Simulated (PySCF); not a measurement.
CH4, charge -1, doublet, at the geometry of the source list (a state made from the parent by changing its charge; the spin is typed, not shown lowest) (in this run its highest filled SCF level lies above zero, so its values depend strongly on the basis, on diffuse functions most of all); DF-R2SCAN/cc-pVDZ (PySCF).

Here is a job for PySCF.
```python
from pyscf import gto, scf, dft

mol = gto.M(
    atom='''
C    -0.00000000   -0.00000000    0.00000000
H    -0.70640000   -0.28200000   -0.76870000
H     0.11510000    1.07520000    0.00700000
H    -0.36470000   -0.32970000    0.96310000
H     0.95600000   -0.46350000   -0.20140000
''',
    basis='cc-pvdz',
    charge=-1,
    spin=1,
    verbose=4,
)

mf = dft.UKS(mol)
mf.xc = 'r2scan'
mf = mf.density_fit(auxbasis='def2-universal-jkfit')
mf.kernel()
```

### Question
What does PySCF print? Leave out banner, timings and long lists.

### Answer

```
PySCF version 2.14.0

[INPUT] verbose = 4
[INPUT] num. atoms = 5
[INPUT] num. electrons = 11
[INPUT] charge = -1
[INPUT] spin (= nelec alpha-beta = 2S) = 1
[INPUT] symmetry False subgroup None
[INPUT] Mole.unit = angstrom
[INPUT] Symbol           X                Y                Z      unit          X                Y                Z       unit  Magmom
[INPUT]  1 C      0.000000000000   0.000000000000   0.000000000000 AA    0.000000000000   0.000000000000   0.000000000000 Bohr   0.0
[INPUT]  2 H     -0.706400000000  -0.282000000000  -0.768700000000 AA   -1.334902534393  -0.532902767127  -1.452632471953 Bohr   0.0
[INPUT]  3 H      0.115100000000   1.075200000000   0.007000000000 AA    0.217507476937   2.031833529132   0.013228082872 Bohr   0.0
[INPUT]  4 H     -0.364700000000  -0.329700000000   0.963100000000 AA   -0.689183117629  -0.623042703269   1.819995230569 Bohr   0.0
[INPUT]  5 H      0.956000000000  -0.463500000000  -0.201400000000 AA    1.806578175084  -0.875888058736  -0.380590841487 Bohr   0.0

nuclear repulsion = 13.5427098378268
number of shells = 17
number of NR pGTOs = 54
number of NR cGTOs = 34
basis = cc-pvdz
ecp = {}

******** <class 'pyscf.df.df_jk.DFUKS'> ********
method = DFUKS
initial guess = minao
damping factor = 0
level_shift factor = 0
DIIS = <class 'pyscf.scf.diis.CDIIS'>
diis_start_cycle = 1
diis_space = 8
diis_damp = 0
SCF conv_tol = 1e-09
SCF conv_tol_grad = None
SCF max_cycles = 50
direct_scf = False
number electrons alpha = 6  beta = 5
XC library pyscf.dft.libxc version 7.1.2
    S. Lehtola, C. Steigemann, M. J. T. Oliveira, and M. A. L. Marques,  SoftwareX 7, 1–5 (2018)
XC functionals = r2scan
    J. W. Furness, A. D. Kaplan, J. Ning, J. P. Perdew, and J. Sun,  J. Phys. Chem. Lett. 11, 8208–8215 (2020)
    J. W. Furness, A. D. Kaplan, J. Ning, J. P. Perdew, and J. Sun,  J. Phys. Chem. Lett. 11, 9248–9248 (2020)
    J. W. Furness, A. D. Kaplan, J. Ning, J. P. Perdew, and J. Sun,  J. Phys. Chem. Lett. 11, 8208–8215 (2020)
    J. W. Furness, A. D. Kaplan, J. Ning, J. P. Perdew, and J. Sun,  J. Phys. Chem. Lett. 11, 9248–9248 (2020)
radial grids:
    Treutler-Ahlrichs [JCP 102, 346 (1995); DOI:10.1063/1.469408] (M4) radial grids

becke partition: Becke, JCP 88, 2547 (1988); DOI:10.1063/1.454033
pruning grids: <function nwchem_prune>
grids dens level: 3
symmetrized grids: False
atomic radii adjust function: <function treutler_atomic_radii_adjust>
small_rho_cutoff = 0
Set gradient conv threshold to 3.16228e-05
tot grids = 53352
init E= -40.2838665917208

cycle= 1 E= -40.2503915416617  delta_E= 0.0335  |g|= 0.341  |ddm|= 5.69
cycle= 2 E= -40.2012825078986  delta_E= 0.0491  |g|= 0.458  |ddm|= 3.53
cycle= 3 E= -40.3277300372631  delta_E= -0.126  |g|= 0.00403  |ddm|= 1.19
cycle= 4 E= -40.3277460351204  delta_E= -1.6e-05  |g|= 0.000698  |ddm|= 0.0607
cycle= 5 E= -40.3277467163748  delta_E= -6.81e-07  |g|= 0.000189  |ddm|= 0.00387
cycle= 6 E= -40.3277467837742  delta_E= -6.74e-08  |g|= 2.97e-05  |ddm|= 0.000787
cycle= 7 E= -40.3277467847819  delta_E= -1.01e-09  |g|= 5.33e-06  |ddm|= 9.69e-05
cycle= 8 E= -40.3277467847959  delta_E= -1.4e-11  |g|= 2.86e-06  |ddm|= 6.54e-05
Extra cycle  E= -40.3277467847966  delta_E= -7.11e-13  |g|= 2.69e-06  |ddm|= 5.69e-05
converged SCF energy = -40.3277467847966  <S^2> = 0.75349477  2S+1 = 2.0034917
```
